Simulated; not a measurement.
# The chlorine atom (doublet): density functionals in def2-QZVPP, part 2 of 2

Gaussian basis; def2-QZVPP, all electrons in the functionals, frozen cores in the correlation of double hybrids and RPA. The steps go on from the part before.

**10. r2SCANh (unrestricted)**

in.yaml

```yaml
crystal:
  periodic: [false, false, false]
  atoms:
    - {symbol: Cl, position_ang: [0.000000, 0.000000, 0.000000]}
basis:
  gaussian: {orbitals: "def2-QZVPP.json"}
magnetization: {spin_polarized: true, initial_magnetization: 1}
hamiltonian: {xc: {name: r2SCANh}}
```

The run is started by

```sh
> dft run in.yaml --threads 1 --pin off --events-out ev --progress --plain --max-ram 2611MiB
```

What it wrote, cut to the lines that bear on the results:

```text
Functional definition: r2SCANh
  name "r2SCANh"
  cite "Bursch, Neugebauer, Ehlert & Grimme, J. Chem. Phys. 156, 134105 (2022) doi:10.1063/5.0086040"
  cite "Furness, Kaplan, Ning, Perdew & Sun, J. Phys. Chem. Lett. 11, 8208 (2020) doi:10.1021/acs.jpclett.0c02405"
  cite "Furness, Kaplan, Ning, Perdew & Sun, J. Phys. Chem. Lett. 11, 9248 (2020) doi:10.1021/acs.jpclett.0c03077"
  parent r2scan
[...]
330 factors; their error is unknown
[...]
mean field -12520.78044185 eV, -460.1301943481 hartree, gradient 8.3e-5 eV, S^2 0.756428; 0 other end points of the search recorded, 0 dependent functions left out
reference -12520.78044931 eV, -460.1301946224 hartree; 9, 8 occupied and 61, 62 virtual orbitals, 330 factors
Total energy: -12520.78044931 eV, -460.1301946224 hartree
```

Wall time 1.2 s (1 thread of Intel Xeon, shared host).

From the report: ⟨S²⟩ of the determinant 0.756 (pure doublet: 0.75).

**11. r2SCAN0 (unrestricted)**

Changes to in.yaml since step 10:

```diff
@@ -7,2 +7,2 @@
 magnetization: {spin_polarized: true, initial_magnetization: 1}
-hamiltonian: {xc: {name: r2SCANh}}
+hamiltonian: {xc: {name: r2SCAN0}}
```

Launched as before.

What it wrote, cut to the lines that bear on the results:

```text
Functional definition: r2SCAN0
  name "r2SCAN0"
  cite "Bursch, Neugebauer, Ehlert & Grimme, J. Chem. Phys. 156, 134105 (2022) doi:10.1063/5.0086040"
  cite "Furness, Kaplan, Ning, Perdew & Sun, J. Phys. Chem. Lett. 11, 8208 (2020) doi:10.1021/acs.jpclett.0c02405"
  cite "Furness, Kaplan, Ning, Perdew & Sun, J. Phys. Chem. Lett. 11, 9248 (2020) doi:10.1021/acs.jpclett.0c03077"
  parent r2scan
[...]
366 factors; their error is unknown
[...]
mean field -12520.76454556 eV, -460.1296101702 hartree, gradient 6.6e-6 eV, S^2 0.756717; 0 other end points of the search recorded, 0 dependent functions left out
reference -12520.76455201 eV, -460.1296104072 hartree; 9, 8 occupied and 61, 62 virtual orbitals, 366 factors
Total energy: -12520.76455201 eV, -460.1296104072 hartree
```

It took 1.2 s on 1 thread of Intel Xeon, shared host.

From the report: ⟨S²⟩ of the determinant 0.757 (pure doublet: 0.75).

**12. BHLYP (unrestricted)**

Changes to in.yaml since step 11:

```diff
@@ -7,2 +7,2 @@
 magnetization: {spin_polarized: true, initial_magnetization: 1}
-hamiltonian: {xc: {name: r2SCAN0}}
+hamiltonian: {xc: {name: BHLYP}}
```

The command is unchanged.

What it wrote:

```text
Functional definition: BHLYP
  name "BHLYP"
  cite "Becke, J. Chem. Phys. 98, 1372 (1993) doi:10.1063/1.464304"
  cite "Becke, Phys. Rev. A 38, 3098 (1988) doi:10.1103/PhysRevA.38.3098"
  cite "Lee, Yang & Parr, Phys. Rev. B 37, 785 (1988) doi:10.1103/PhysRevB.37.785"
  parameter a = 0.5
  exchange = (1 - a)*b88_x + a*exact_x
  correlation = lyp_c
383 factors; their error is unknown
mean field evaluation 1: about -12521.7087 eV, gradient 4.8e0 eV
mean field evaluation 2: about -12521.8159 eV, gradient 1.1e0 eV
mean field evaluation 4: about -12521.8240 eV, gradient 1.0e-1 eV
mean field evaluation 8: about -12521.8554 eV, gradient 2.8e-3 eV
mean field -12521.85540458 eV, -460.1696984998 hartree, gradient 3.6e-5 eV, S^2 0.754855; 0 other end points of the search recorded, 0 dependent functions left out
reference -12521.85550483 eV, -460.1697021841 hartree; 9, 8 occupied and 61, 62 virtual orbitals, 383 factors
Total energy: -12521.85550483 eV, -460.1697021841 hartree
```

Wall time 0.64 s (1 thread of Intel Xeon, shared host).

From the report: ⟨S²⟩ of the determinant 0.755 (pure doublet: 0.75).

**13. CAM-B3LYP (unrestricted)**

Changes to in.yaml since step 12:

```diff
@@ -7,2 +7,2 @@
 magnetization: {spin_polarized: true, initial_magnetization: 1}
-hamiltonian: {xc: {name: BHLYP}}
+hamiltonian: {xc: {name: CAM-B3LYP}}
```

The command is unchanged.

What it wrote, cut to the lines that bear on the results:

```text
Functional definition: CAM-B3LYP
  name "CAM-B3LYP"
  cite "Yanai, Tew & Handy, Chem. Phys. Lett. 393, 51 (2004) doi:10.1016/j.cplett.2004.06.011"
  cite "Iikura, Tsuneda, Yanai & Hirao, J. Chem. Phys. 115, 3540 (2001) doi:10.1063/1.1383587"
  cite "Becke, Phys. Rev. A 38, 3098 (1988) doi:10.1103/PhysRevA.38.3098"
  cite "Lee, Yang & Parr, Phys. Rev. B 37, 785 (1988) doi:10.1103/PhysRevB.37.785"
  cite "Vosko, Wilk & Nusair, Can. J. Phys. 58, 1200 (1980) doi:10.1139/p80-159"
[...]
  # Exact exchange under (alpha + beta erf(omega r))/r, Becke's under what is left of 1/r.
[...]
353 factors; their error is unknown
52 factors; integrals over basis functions are off by at most 1.6e-4 eV
[...]
mean field -12522.17217921 eV, -460.1813397528 hartree, gradient 4.7e-5 eV, S^2 0.753438; 0 other end points of the search recorded, 0 dependent functions left out
reference -12522.17225015 eV, -460.1813423596 hartree; 9, 8 occupied and 61, 62 virtual orbitals, 353 factors
Total energy: -12522.17225015 eV, -460.1813423596 hartree
```

Run time: 0.79 s. Hardware: 1 thread of Intel Xeon, shared host.

From the report: ⟨S²⟩ of the determinant 0.753 (pure doublet: 0.75).

**14. wB97X-V (unrestricted)**

Changes to in.yaml since step 13:

```diff
@@ -7,2 +7,2 @@
 magnetization: {spin_polarized: true, initial_magnetization: 1}
-hamiltonian: {xc: {name: CAM-B3LYP}}
+hamiltonian: {xc: {name: wB97X-V}}
```

Launched as before.

What it wrote, cut to the lines that bear on the results:

```text
Functional definition: wB97X-V
  name "wB97X-V"
  cite "Mardirossian & Head-Gordon, Phys. Chem. Chem. Phys. 16, 9904 (2014) doi:10.1039/C3CP54374A"
  cite "Becke, J. Chem. Phys. 107, 8554 (1997) doi:10.1063/1.475007"
  cite "Vydrov & Van Voorhis, J. Chem. Phys. 133, 244103 (2010) doi:10.1063/1.3521275"
[...]
      + integral(e_c_pw_opposite_spin*poly(b97_u_opposite, cos0, cos1)) + vv10(b, c)
350 factors; their error is unknown
44 factors; integrals over basis functions are off by at most 1.6e-4 eV
[...]
mean field -12519.76423253 eV, -460.0928493444 hartree, gradient 1.2e-5 eV, S^2 0.752994; 0 other end points of the search recorded, 0 dependent functions left out
reference -12519.76423165 eV, -460.0928493122 hartree; 9, 8 occupied and 61, 62 virtual orbitals, 350 factors
Total energy: -12519.76423165 eV, -460.0928493122 hartree
```

Run time: 1.5 s. Hardware: 1 thread of Intel Xeon, shared host.

From the report: ⟨S²⟩ of the determinant 0.753 (pure doublet: 0.75).

**15. wB97M-V (unrestricted)**

Changes to in.yaml since step 14:

```diff
@@ -7,2 +7,3 @@
 magnetization: {spin_polarized: true, initial_magnetization: 1}
-hamiltonian: {xc: {name: wB97X-V}}
+hamiltonian: {xc: {name: wB97M-V}}
+output: {orbitals: {seedname: orbitals}}
```

The command is unchanged.

What it wrote, cut to the lines that bear on the results:

```text
Functional definition: wB97M-V
  name "wB97M-V"
  cite "Mardirossian & Head-Gordon, J. Chem. Phys. 144, 214110 (2016) doi:10.1063/1.4952647"
  cite "Becke, J. Chem. Phys. 107, 8554 (1997) doi:10.1063/1.475007"
  cite "Vydrov & Van Voorhis, J. Chem. Phys. 133, 244103 (2010) doi:10.1063/1.3521275"
  # Of w^i u^j: cxij and so on, Table III.
[...]
  gx(w, u) = 1 - cx + cx01*u + cx10*w
  gss(w, u) = css00 + css04*u^4 + css10*w + css20*w^2 + css43*w^4*u^3
  gos(w, u) = cos00 + cos10*w + (cos20 + cos21*u)*w^2 + (cos60 + cos61*u)*w^6
[...]
      + integral(e_c_pw_mod_opposite_spin*gos(b97_w_opposite, b97_u_opposite)) + vv10(b, c)
350 factors; their error is unknown
44 factors; integrals over basis functions are off by at most 1.6e-4 eV
[...]
mean field -12521.00060162 eV, -460.1382850706 hartree, gradient 3.9e-5 eV, S^2 0.752265; 0 other end points of the search recorded, 0 dependent functions left out
reference -12521.00062806 eV, -460.1382860423 hartree; 9, 8 occupied and 61, 62 virtual orbitals, 350 factors
Total energy: -12521.00062806 eV, -460.1382860423 hartree
```

Wall time 1.4 s (1 thread of Intel Xeon, shared host).

From the report: ⟨S²⟩ of the determinant 0.752 (pure doublet: 0.75).

**16. HSE06 (unrestricted)**

Changes to in.yaml since step 15:

```diff
@@ -7,3 +7,2 @@
 magnetization: {spin_polarized: true, initial_magnetization: 1}
-hamiltonian: {xc: {name: wB97M-V}}
-output: {orbitals: {seedname: orbitals}}
+hamiltonian: {xc: {name: HSE06}}
```

The command is unchanged.

What it wrote, cut to the lines that bear on the results:

```text
Functional definition: HSE06
  name "HSE06"
  cite "Heyd, Scuseria & Ernzerhof, J. Chem. Phys. 118, 8207 (2003) doi:10.1063/1.1564060"
  cite "Krukau, Vydrov, Izmaylov & Scuseria, J. Chem. Phys. 125, 224106 (2006) doi:10.1063/1.2404663"
  cite "Heyd & Scuseria, J. Chem. Phys. 120, 7274 (2004) doi:10.1063/1.1668634"
  cite "Ernzerhof & Perdew, J. Chem. Phys. 109, 3313 (1998) doi:10.1063/1.476928"
  cite "Perdew, Burke & Ernzerhof, Phys. Rev. Lett. 77, 3865 (1996) doi:10.1103/PhysRevLett.77.3865"
  parent pbe
[...]
  # The whole range is PBE's own exchange, as in plane waves. The composition of these papers is wPBEh.
[...]
366 factors; their error is unknown
14 factors; integrals over basis functions are off by at most 2.7e-5 eV
[...]
mean field -12517.32578719 eV, -460.0032381311 hartree, gradient 2.6e-5 eV, S^2 0.754382; 0 other end points of the search recorded, 0 dependent functions left out
reference -12517.32581058 eV, -460.0032389906 hartree; 9, 8 occupied and 61, 62 virtual orbitals, 366 factors
Total energy: -12517.32581058 eV, -460.0032389906 hartree
```

Run time: 0.85 s. Hardware: 1 thread of Intel Xeon, shared host.

From the report: ⟨S²⟩ of the determinant 0.754 (pure doublet: 0.75).

**17. B2PLYP (unrestricted)**

Changes to in.yaml since step 16:

```diff
@@ -7,2 +7,3 @@
 magnetization: {spin_polarized: true, initial_magnetization: 1}
-hamiltonian: {xc: {name: HSE06}}
+hamiltonian: {xc: {name: B2PLYP}}
+correlation: {electrons: outside_noble_gas}
```

The command is unchanged.

What it wrote, cut to the lines that bear on the results:

```text
Functional definition: B2PLYP
  name "B2PLYP"
  cite "Grimme, J. Chem. Phys. 124, 034108 (2006) doi:10.1063/1.2148954"
  cite "Becke, Phys. Rev. A 38, 3098 (1988) doi:10.1103/PhysRevA.38.3098"
  cite "Lee, Yang & Parr, Phys. Rev. B 37, 785 (1988) doi:10.1103/PhysRevB.37.785"
[...]
408 factors; integrals over basis functions are off by at most 2.4e-4 eV
[...]
mean field -12516.78979371 eV, -459.9835407338 hartree, gradient 5.3e-6 eV, S^2 0.755640; 0 other end points of the search recorded, 0 dependent functions left out
5 core orbitals not correlated: weight in the atoms' cores, before any rotation towards them, 1.000 or more for the frozen orbitals, at most 0.000 for the correlated occupied ones
reference -12516.78988726 eV, -459.9835441719 hartree; 4, 3 occupied and 61, 62 virtual orbitals, 408 factors
second order -5.77793120 eV of doubles, -0.00000000 eV of singles
Total energy: -12518.34992869 eV, -460.0408746368 hartree
```

Run time: 1.1 s. Hardware: 1 thread of Intel Xeon, shared host.

From the report: ⟨S²⟩ of the determinant 0.756 (pure doublet: 0.75).

**18. PBE-QIDH (unrestricted)**

Changes to in.yaml since step 17:

```diff
@@ -7,3 +7,3 @@
 magnetization: {spin_polarized: true, initial_magnetization: 1}
-hamiltonian: {xc: {name: B2PLYP}}
+hamiltonian: {xc: {name: PBE-QIDH}}
 correlation: {electrons: outside_noble_gas}
```

Launched as before.

What it wrote, cut to the lines that bear on the results:

```text
Functional definition: PBE-QIDH
  name "PBE-QIDH"
  cite "Brémond, Sancho-García, Pérez-Jiménez & Adamo, J. Chem. Phys. 141, 031101 (2014) doi:10.1063/1.4890314"
  cite "Perdew, Burke & Ernzerhof, Phys. Rev. Lett. 77, 3865 (1996) doi:10.1103/PhysRevLett.77.3865"
[...]
408 factors; integrals over basis functions are off by at most 2.4e-4 eV
[...]
mean field -12513.63119071 eV, -459.8674642146 hartree, gradient 1.2e-6 eV, S^2 0.757332; 0 other end points of the search recorded, 0 dependent functions left out
5 core orbitals not correlated: weight in the atoms' cores, before any rotation towards them, 1.000 or more for the frozen orbitals, at most 0.000 for the correlated occupied ones
reference -12513.63119811 eV, -459.8674644865 hartree; 4, 3 occupied and 61, 62 virtual orbitals, 408 factors
second order -5.37940261 eV of doubles, -0.00000000 eV of singles
Total energy: -12515.42433231 eV, -459.9333609530 hartree
```

It took 1.1 s on 1 thread of Intel Xeon, shared host.

From the report: ⟨S²⟩ of the determinant 0.757 (pure doublet: 0.75).

**19. Side by side**

```csv
functional,energy (eV),⟨S²⟩,time
SPW92,-12480.8624,0.752,0.64 s
PBE,-12516.5108,0.753,0.91 s
BLYP,-12521.7709,0.753,0.88 s
revPBE,-12519.4286,0.754,0.86 s
r2SCAN,-12520.7943,0.756,1.8 s
B97M-V,-12518.3048,0.754,2.2 s
PBE0,-12517.5390,0.754,0.65 s
B3LYP,-12522.1899,0.753,0.61 s
r2SCANh,-12520.7804,0.756,1.2 s
r2SCAN0,-12520.7646,0.757,1.2 s
BHLYP,-12521.8555,0.755,0.64 s
CAM-B3LYP,-12522.1723,0.753,0.79 s
wB97X-V,-12519.7642,0.753,1.5 s
wB97M-V,-12521.0006,0.752,1.4 s
HSE06,-12517.3258,0.754,0.85 s
B2PLYP,-12518.3499,0.756,1.1 s
PBE-QIDH,-12515.4243,0.757,1.1 s
```

Orbital levels of the runs that wrote orbitals: PBE HOMO -8.12, LUMO -7.71 eV; PBE0 HOMO -9.59, LUMO -6.25 eV; wB97M-V HOMO -11.95, LUMO -4.06 eV.

**20. Results**

This closing draws on all 2 parts.

| quantity | value |
| --- | --- |
| spread of total energies | 41.3 eV |
| quickest, slowest | B3LYP 0.61 s, B97M-V 2.2 s |

Total energies of different functionals can't be ranked; only differences within one functional count. These atomic energies are the zero for atomisation energies at the same level.
